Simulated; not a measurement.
Mo (bcc (W type)): measured values beside static-lattice DFT from the program (plane waves, PAW), each functional on its own relaxed cell.

Basis and source of the measured values:
- a, V: static lattice; 0 K; static lattice: zero-point anharmonic expansion removed; as given in Daniel Mejia-Rodriguez, S. B. Trickey, Physical review. B. (2018), arXiv:1807.09216
- B₀: static lattice; 0 K; zero-point energy and finite temperature contributions removed; as given in Vázquez-Parga, Fernández-Martínez, Viñes, J. Chem. Theory Comput. (2023), doi:10.1021/acs.jctc.3c00612
- C11, C12, C44: 0 K or low temperature; 0 K; as given in X. Gong, A. Dal Corso, The Journal of Chemical Physics (2024), arXiv:2406.16634

```tsv
quantity	measured	LDA	PBE	PBE+D3(BJ)	PBEsol	r²SCAN	r²SCAN+D4
a (Å)	3.141	3.111	3.160	3.130	3.129	___	3.144
V (Å³/atom)	15.49	15.06	15.78	15.34	15.32	___	15.53
B₀ (GPa)	265	294	260	277	281	___	276
C11 (GPa)	478	511	462	492	496	___	501
C12 (GPa)	160	183	159	169	173	___	165
C44 (GPa)	112	106	101	111	107	___	108
```

Q: Complete the blanks.

A: 
- a (Å), r²SCAN: 3.150
- V (Å³/atom), r²SCAN: 15.63
- B₀ (GPa), r²SCAN: 271
- C11 (GPa), r²SCAN: 493
- C12 (GPa), r²SCAN: 162
- C44 (GPa), r²SCAN: 106

Errors where the measurement is reduced to the static lattice: a: LDA -0.9 %, PBE 0.6 %, PBE+D3(BJ) -0.3 %, PBEsol -0.4 %, r²SCAN 0.3 %, r²SCAN+D4 0.1 %; V: LDA -2.8 %, PBE 1.9 %, PBE+D3(BJ) -1.0 %, PBEsol -1.1 %, r²SCAN 0.9 %, r²SCAN+D4 0.3 %; B₀: LDA 11.1 %, PBE -1.9 %, PBE+D3(BJ) 4.8 %, PBEsol 6.1 %, r²SCAN 2.5 %, r²SCAN+D4 4.2 %.

Where the basis is not the static lattice, differences also hold thermal and zero-point effects, which the calculations leave out.

All cells were relaxed under the symmetry of their starts (and spin orders); stability against distortions was not tested throughout. Rows with no word on spin ran without spin polarisation. Scalar-relativistic: spin–orbit coupling is off unless named, which matters more the heavier the elements.

Potentials: the later of the program's two PAW sets.

The program is a plane-wave DFT code.
